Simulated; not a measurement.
Relaxed-ion elastic tensor of InSb (zinc blende, F-43m) in GPa (Voigt order), DFT-LDA with PAW potentials; density 5.86 g/cm³, 33.54 Å³ per atom.

```
66.0  36.6  36.6   0.0   0.0   0.0
36.6  66.0  36.6   0.0   0.0   0.0
36.6  36.6  66.0   0.0   0.0   0.0
 0.0   0.0   0.0  29.1   0.0   0.0
 0.0   0.0   0.0   0.0  29.1   0.0
 0.0   0.0   0.0   0.0   0.0  29.1
```

**Question.** Is the crystal mechanically stable?

**Answer.** Yes: the smallest eigenvalue of C is 29.1 GPa.

**Question.** Work out the Voigt, Reuss and Hill averages.

**Answer.** K_V = 46.4, K_R = 46.4, K_H = 46.4; G_V = 23.4, G_R = 20.9, G_H = 22.1 GPa.

**Question.** Give Young's modulus, Poisson's ratio, Pugh's ratio and the universal anisotropy index.

**Answer.** E = 9KG/(3K + G) = 57.3 GPa; ν = 0.29; K/G = 2.10 (ductile by the Pugh limit of 1.75); A_U = 5G_V/G_R + K_V/K_R − 6 = 0.58.

**Question.** Estimate the sound speeds and the Debye temperature.

**Answer.** v_l = √((K + 4G/3)/ρ) = 3600 m/s, v_t = √(G/ρ) = 1940 m/s, mean 2170 m/s; Θ = (h/k)(3n/4πV)^(1/3) v_m = 200 K.

**Question.** Give the Zener ratio and Young's modulus along [100], [110] and [111].

**Answer.** A = 2C44/(C11 − C12) = 1.98; 1/E = S11 − 2(S11 − S12 − S44/2)Γ with Γ = 0, 1/4, 1/3 gives 39.9, 60.1, 72.3 GPa.

Symmetry was held in the LDA relaxation; of distortions, only those at the zone centre were tested. The measured gap is 0.26 eV (E0, Γ; static lattice; as given in arXiv:2302.06325), which this level misses. As this level gives no gap, shear constants depend on the k-mesh and smearing (Fermi–Dirac, 0.1 eV here). Spin–orbit coupling is left out wherever it is not named.

Potentials: the earlier of the program's two PAW sets. The files were generated under PBE; for other functionals the program regenerates the frozen cores, and for LDA and PBEsol the local potential too.
